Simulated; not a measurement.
**C2H4FN: a spread of methods and bases**

Aim: run C2H4FN under a spread of inputs, and see what each costs and gives.

Computed with an electronic-structure code, Gaussian basis. Level: the settings change from run to run.

**1. The relaxed structure**

An earlier PBE0-D4 in a triple-zeta def2 set relaxation fixed the geometry.

SMILES `C/N=C\F`, 8 atoms, charge 0, spin multiplicity 1.

Atoms are counted from 1 here; the program's logs count them from 0.

Bond lengths: C1–N2 1.443 Å, C1–H5 1.093 Å, C1–H6 1.092 Å, C1–H7 1.092 Å, N2–C3 1.239 Å, C3–F4 1.349 Å, C3–H8 1.086 Å. Angles: N2–C1–H5 114.5°, N2–C1–H6 108.4°, N2–C1–H7 108.4°, H5–C1–H6 109.1°, H5–C1–H7 109.2°, H6–C1–H7 106.8°, C1–N2–C3 121.5°, N2–C3–F4 125.3°, N2–C3–H8 124.0°, F4–C3–H8 110.7°.

**2. BHLYP/pcseg-2**

Set apart from the defaults: atoms shaken by 0.03 Å, D3(BJ) with three-body dispersion.

The input, in.yaml:

```yaml
crystal:
  periodic: [false, false, false]
  atoms:
    - {symbol: C, position_ang: [-0.069859, 0.946686, -0.230098]}
    - {symbol: N, position_ang: [0.572118, -0.024985, 0.605322]}
    - {symbol: C, position_ang: [0.250411, -1.193149, 0.522444]}
    - {symbol: F, position_ang: [-0.718530, -1.698228, -0.374003]}
    - {symbol: H, position_ang: [-0.754735, 0.563613, -1.024580]}
    - {symbol: H, position_ang: [-0.558411, 1.693031, 0.416080]}
    - {symbol: H, position_ang: [0.744824, 1.514286, -0.796613]}
    - {symbol: H, position_ang: [0.667119, -2.020359, 0.998279]}
basis:
  gaussian: {orbitals: pcseg-2}
hamiltonian: {xc: {name: BHLYP}, dispersion: d3bjatm}
output: {forces: true}
```

On the command line:

```sh
dft run in.yaml --threads 2 --pin off --events-out ev --progress --plain --max-ram 4352MiB
```

Output:

```text
Functional definition: BHLYP
  name "BHLYP"
  cite "Becke, J. Chem. Phys. 98, 1372 (1993) doi:10.1063/1.464304"
  cite "Becke, Phys. Rev. A 38, 3098 (1988) doi:10.1103/PhysRevA.38.3098"
  cite "Lee, Yang & Parr, Phys. Rev. B 37, 785 (1988) doi:10.1103/PhysRevB.37.785"
  parameter a = 0.5
  exchange = (1 - a)*b88_x + a*exact_x
  correlation = lyp_c
900 factors; their error is unknown
mean field evaluation 1: about -6340.2661 eV, gradient 4.5e1 eV
mean field evaluation 2: about -6339.6308 eV, gradient 4.8e1 eV
mean field evaluation 4: about -6344.4137 eV, gradient 2.5e0 eV
mean field evaluation 8: about -6344.4279 eV, gradient 7.0e-2 eV
mean field evaluation 16: about -6344.4627 eV, gradient 9.7e-5 eV
mean field -6344.46271121 eV, -233.1547042057 hartree, gradient 5.2e-5 eV, S^2 0.000000; 0 other end points of the search recorded, 0 dependent functions left out
the calculation of the forces begins
reference -6344.46287547 eV, -233.1547102420 hartree; 16, 16 occupied and 160, 160 virtual orbitals, 900 factors
Total energy: -6344.60612092 eV, -233.1599744152 hartree
Atom 0 at    -0.069859     0.946686    -0.230098 Å, force     0.688257     1.705148    -1.515070 eV/Å
Atom 1 at     0.572118    -0.024985     0.605322 Å, force    -0.282484     0.316852    -0.187627 eV/Å
Atom 2 at     0.250411    -1.193149     0.522444 Å, force    -1.570892    -0.894338    -2.006921 eV/Å
Atom 3 at    -0.718530    -1.698228    -0.374003 Å, force     1.160267     0.835768     1.174859 eV/Å
Atom 4 at    -0.754735     0.563613    -1.024580 Å, force     0.488368     0.175800     1.150982 eV/Å
Atom 5 at    -0.558411     1.693031     0.416080 Å, force     0.118681    -0.508058    -0.506437 eV/Å
Atom 6 at     0.744824     1.514286    -0.796613 Å, force    -1.136460    -0.799613     0.988165 eV/Å
Atom 7 at     0.667119    -2.020359     0.998279 Å, force     0.534263    -0.831559     0.902048 eV/Å
Dipole moment:     0.031402     0.062790     0.007733 e Å
```

Run time: 2.9 s. Hardware: 2 threads of Arm Neoverse V1, shared host.

Largest force 2.701 eV/Å, dipole 0.34 D.

**3. wB97/aug-cc-pVDZ**

The input, in.yaml:

```yaml
crystal:
  periodic: [false, false, false]
  atoms:
    - {symbol: C, position_ang: [-0.060742, 0.998246, -0.273558]}
    - {symbol: N, position_ang: [0.554016, -0.016982, 0.546624]}
    - {symbol: C, position_ang: [0.233525, -1.209306, 0.448503]}
    - {symbol: F, position_ang: [-0.692210, -1.700137, -0.401314]}
    - {symbol: H, position_ang: [-0.798538, 0.620878, -0.985888]}
    - {symbol: H, position_ang: [-0.537983, 1.730019, 0.382346]}
    - {symbol: H, position_ang: [0.725834, 1.526511, -0.816913]}
    - {symbol: H, position_ang: [0.668300, -2.006429, 1.044301]}
basis:
  gaussian: {orbitals: aug-cc-pVDZ}
hamiltonian: {xc: {name: wB97}}
```

Same command.

Output:

```text
Functional definition: wB97
  name "wB97"
  cite "Chai & Head-Gordon, J. Chem. Phys. 128, 084106 (2008) doi:10.1063/1.2834918"
  cite "Becke, J. Chem. Phys. 107, 8554 (1997) doi:10.1063/1.475007"
  parameter omega = 0.4/bohr
  parameter cx1 = 1.13116
  parameter cx2 = -2.74915
  parameter cx3 = 12.0900
  parameter cx4 = -5.71642
  parameter css1 = -2.55352
  parameter css2 = 11.8926
  parameter css3 = -26.9452
  parameter css4 = 17.0927
  parameter cos1 = 3.99051
  parameter cos2 = -17.0066
  parameter cos3 = 1.07292
  parameter cos4 = 8.88211
  # The coefficients of nought are those of the uniform gas.
  exchange = spin_sum(e_x_unif_sr(omega)*poly(b97_u_x, 1, cx1, cx2, cx3, cx4)) + exact_x_lr(omega)
  correlation = spin_sum(e_c_pw_same_spin*poly(b97_u_same, 1, css1, css2, css3, css4))
      + integral(e_c_pw_opposite_spin*poly(b97_u_opposite, 1, cos1, cos2, cos3, cos4))
1136 factors; their error is unknown
627 factors; integrals over basis functions are off by at most 8.2e-6 eV
mean field evaluation 1: about -6341.3471 eV, gradient 4.3e1 eV
mean field evaluation 2: about -6341.6930 eV, gradient 4.3e1 eV
mean field evaluation 4: about -6345.1909 eV, gradient 2.4e0 eV
mean field evaluation 8: about -6345.2041 eV, gradient 7.4e-2 eV
mean field evaluation 16: about -6345.1595 eV, gradient 3.8e-5 eV
mean field -6345.15948086 eV, -233.1803100181 hartree, gradient 3.8e-5 eV, S^2 0.000000; 0 other end points of the search recorded, 0 dependent functions left out
reference -6345.15946435 eV, -233.1803094112 hartree; 16, 16 occupied and 112, 112 virtual orbitals, 1136 factors
Total energy: -6345.15946435 eV, -233.1803094112 hartree
```

Run time: 4.7 s. Hardware: 2 threads of Arm Neoverse V1, shared host.

**4. PBEsol/6-31G***

Options: charge +1, multiplicity 2, atoms shaken by 0.15 Å, D3(BJ) dispersion.

The input, in.yaml:

```yaml
crystal:
  periodic: [false, false, false]
  atoms:
    - {symbol: C, position_ang: [-0.160738, 0.908175, -0.056320]}
    - {symbol: N, position_ang: [0.489768, -0.201711, 0.300744]}
    - {symbol: C, position_ang: [0.289156, -1.282003, 0.204874]}
    - {symbol: F, position_ang: [-0.533109, -1.811527, -0.355943]}
    - {symbol: H, position_ang: [-0.434200, 0.761770, -0.816587]}
    - {symbol: H, position_ang: [-0.532683, 1.656712, 0.460260]}
    - {symbol: H, position_ang: [0.613090, 1.553469, -0.866982]}
    - {symbol: H, position_ang: [0.949451, -1.825826, 0.830375]}
basis:
  gaussian: {orbitals: "6-31G*"}
total_charge: 1
magnetization: {spin_polarized: true, initial_magnetization: 1}
hamiltonian: {xc: {name: PBEsol}, dispersion: d3bj}
output: {forces: true}
```

Same command.

Output:

```text
Functional definition: PBEsol
  name "PBEsol"
  cite "Perdew et al., Phys. Rev. Lett. 100, 136406 (2008) doi:10.1103/PhysRevLett.100.136406"
  cite "Perdew, Burke & Ernzerhof, Phys. Rev. Lett. 77, 3865 (1996) doi:10.1103/PhysRevLett.77.3865"
  parent pbesol
  exchange = pbesol_x
  correlation = pbesol_c
814 factors; their error is unknown
mean field evaluation 1: about -6285.6846 eV, gradient 5.5e1 eV
mean field evaluation 2: about -6270.9836 eV, gradient 7.7e1 eV
mean field evaluation 4: about -6298.5177 eV, gradient 1.2e1 eV
mean field evaluation 8: about -6299.0943 eV, gradient 1.2e-1 eV
mean field evaluation 16: about -6299.0434 eV, gradient 3.4e-4 eV
mean field -6299.04335838 eV, -231.4855737756 hartree, gradient 8.6e-6 eV, S^2 0.752524; 0 other end points of the search recorded, 0 dependent functions left out
the calculation of the forces begins
reference -6299.04337570 eV, -231.4855744119 hartree; 16, 15 occupied and 52, 53 virtual orbitals, 814 factors
Total energy: -6299.08146255 eV, -231.4869740780 hartree
Atom 0 at    -0.160738     0.908175    -0.056320 Å, force    12.222620     3.906886    12.626051 eV/Å
Atom 1 at     0.489768    -0.201711     0.300744 Å, force     2.371664    19.166402     2.861309 eV/Å
Atom 2 at     0.289156    -1.282003     0.204874 Å, force     8.025604   -11.522253     6.406232 eV/Å
Atom 3 at    -0.533109    -1.811527    -0.355943 Å, force   -11.978284    -7.780454    -7.936253 eV/Å
Atom 4 at    -0.434200     0.761770    -0.816587 Å, force    -9.246242    -4.252265   -20.581018 eV/Å
Atom 5 at    -0.532683     1.656712     0.460260 Å, force    -2.385753     3.270946     3.914740 eV/Å
Atom 6 at     0.613090     1.553469    -0.866982 Å, force    -0.592017    -0.583394     1.979668 eV/Å
Atom 7 at     0.949451    -1.825826     0.830375 Å, force     1.582409    -2.205868     0.729272 eV/Å
Dipole moment:     0.147099     0.447054    -0.051794 e Å
```

Run time: 1.4 s. Hardware: 2 threads of Arm Neoverse V1, shared host.

Largest force 22.960 eV/Å, ⟨S²⟩ 0.753.

**5. B3LYP/def2-mTZVPP**

Set apart from the defaults: charge +1, multiplicity 2, atoms shaken by 0.08 Å, D4 dispersion, the search for lower states set to light.

The input, in.yaml:

```yaml
crystal:
  periodic: [false, false, false]
  atoms:
    - {symbol: C, position_ang: [-0.173157, 1.171890, -0.186966]}
    - {symbol: N, position_ang: [0.450323, -0.116191, 0.634489]}
    - {symbol: C, position_ang: [0.154134, -1.163822, 0.483571]}
    - {symbol: F, position_ang: [-0.670229, -1.650341, -0.339946]}
    - {symbol: H, position_ang: [-0.837388, 0.604960, -0.923240]}
    - {symbol: H, position_ang: [-0.528292, 1.761522, 0.372467]}
    - {symbol: H, position_ang: [0.723435, 1.564512, -0.931585]}
    - {symbol: H, position_ang: [0.724906, -1.887909, 1.089431]}
basis:
  gaussian: {orbitals: def2-mTZVPP}
total_charge: 1
magnetization: {spin_polarized: true, initial_magnetization: 1}
hamiltonian: {xc: {name: B3LYP}, dispersion: d4}
scf: {lower_state_search: light}
```

Same command.

Output:

```text
Functional definition: B3LYP
  name "B3LYP"
  cite "Stephens, Devlin, Chabalowski & Frisch, J. Phys. Chem. 98, 11623 (1994) doi:10.1021/j100096a001"
  cite "Becke, Phys. Rev. A 38, 3098 (1988) doi:10.1103/PhysRevA.38.3098"
  cite "Lee, Yang & Parr, Phys. Rev. B 37, 785 (1988) doi:10.1103/PhysRevB.37.785"
  cite "Vosko, Wilk & Nusair, Can. J. Phys. 58, 1200 (1980) doi:10.1139/p80-159"
  parameter a0 = 0.2
  parameter ax = 0.72
  parameter ac = 0.81
  exchange = (1 - a0 - ax)*slater_x + ax*b88_x + a0*exact_x
  correlation = (1 - ac)*vwn_rpa_c + ac*lyp_c
906 factors; their error is unknown
mean field evaluation 1: about -6322.7956 eV, gradient 5.5e1 eV
mean field evaluation 2: about -6314.8061 eV, gradient 7.0e1 eV
mean field evaluation 4: about -6334.4562 eV, gradient 8.1e0 eV
mean field evaluation 8: about -6334.7270 eV, gradient 2.6e-1 eV
mean field evaluation 16: about -6334.7321 eV, gradient 6.2e-4 eV
mean field -6334.73211934 eV, -232.7971115501 hartree, gradient 9.6e-6 eV, S^2 0.754973; 0 other end points of the search recorded, 0 dependent functions left out
reference -6334.73230792 eV, -232.7971184801 hartree; 16, 15 occupied and 90, 91 virtual orbitals, 906 factors
Total energy: -6334.86854735 eV, -232.8021251870 hartree
```

Wall time 2.3 s (2 threads of Arm Neoverse V1, shared host).

⟨S²⟩ 0.755.

**6. B2PLYP/6-31++G****

Options: the search for lower states set to off.

The input, in.yaml:

```yaml
crystal:
  periodic: [false, false, false]
  atoms:
    - {symbol: C, position_ang: [-0.060742, 0.998246, -0.273558]}
    - {symbol: N, position_ang: [0.554016, -0.016982, 0.546624]}
    - {symbol: C, position_ang: [0.233525, -1.209306, 0.448503]}
    - {symbol: F, position_ang: [-0.692210, -1.700137, -0.401314]}
    - {symbol: H, position_ang: [-0.798538, 0.620878, -0.985888]}
    - {symbol: H, position_ang: [-0.537983, 1.730019, 0.382346]}
    - {symbol: H, position_ang: [0.725834, 1.526511, -0.816913]}
    - {symbol: H, position_ang: [0.668300, -2.006429, 1.044301]}
basis:
  gaussian: {orbitals: "6-31++G**"}
hamiltonian: {xc: {name: B2PLYP}}
scf: {lower_state_search: off}
output: {forces: true}
```

Launched as before.

Output:

```text
Functional definition: B2PLYP
  name "B2PLYP"
  cite "Grimme, J. Chem. Phys. 124, 034108 (2006) doi:10.1063/1.2148954"
  cite "Becke, Phys. Rev. A 38, 3098 (1988) doi:10.1103/PhysRevA.38.3098"
  cite "Lee, Yang & Parr, Phys. Rev. B 37, 785 (1988) doi:10.1103/PhysRevB.37.785"
  parameter a = 0.53
  parameter c = 0.27
  exchange = (1 - a)*b88_x + a*exact_x
  correlation = (1 - c)*lyp_c + c*(mp2_os + mp2_ss)
these checks for a lower state are left out or cut short: starts, cluster_reference, orbital_swaps, neighbouring_geometries, increment
890 factors; integrals over basis functions are off by at most 8.8e-4 eV
mean field evaluation 1: about -6329.7291 eV, gradient 4.6e1 eV
mean field evaluation 2: about -6329.7307 eV, gradient 4.6e1 eV
mean field evaluation 4: about -6334.2043 eV, gradient 8.4e0 eV
mean field evaluation 8: about -6334.3470 eV, gradient 8.0e-1 eV
mean field evaluation 16: about -6334.3483 eV, gradient 8.2e-5 eV
mean field -6334.34833165 eV, -232.7830076127 hartree, gradient 3.2e-6 eV, S^2 0.000000; 0 other end points of the search recorded, 0 dependent functions left out
4 core orbitals not correlated: weight in the atoms' cores, before any rotation towards them, 1.000 or more for the frozen orbitals, at most 0.000 for the correlated occupied ones
reference -6334.34851358 eV, -232.7830142984 hartree; 12, 12 occupied and 84, 84 virtual orbitals, 890 factors
second order -20.73505973 eV of doubles, -0.00000000 eV of singles
the calculation of the forces begins
Total energy: -6339.94697971 eV, -232.9887541338 hartree
Atom 0 at    -0.060742     0.998246    -0.273558 Å, force    -0.173189     0.411583    -0.252644 eV/Å
Atom 1 at     0.554016    -0.016982     0.546624 Å, force     0.435937     0.740379     0.305207 eV/Å
Atom 2 at     0.233525    -1.209306     0.448503 Å, force     0.440992    -0.770664     0.594364 eV/Å
Atom 3 at    -0.692210    -1.700137    -0.401314 Å, force    -0.655617    -0.368158    -0.597907 eV/Å
Atom 4 at    -0.798538     0.620878    -0.985888 Å, force     0.012271    -0.000284     0.012784 eV/Å
Atom 5 at    -0.537983     1.730019     0.382346 Å, force     0.003263    -0.029854    -0.010600 eV/Å
Atom 6 at     0.725834     1.526511    -0.816913 Å, force    -0.015843    -0.028231     0.005850 eV/Å
Atom 7 at     0.668300    -2.006429     1.044301 Å, force    -0.047816     0.045228    -0.057055 eV/Å
Dipole moment:    -0.035285     0.038639    -0.042059 e Å
Checks for a lower state left out: starts, cluster_reference, orbital_swaps, neighbouring_geometries, increment
```

Run time: 5 s. Hardware: 2 threads of Arm Neoverse V1, shared host.

Largest force 1.068 eV/Å, dipole 0.32 D.

[end of part 1 of 2]
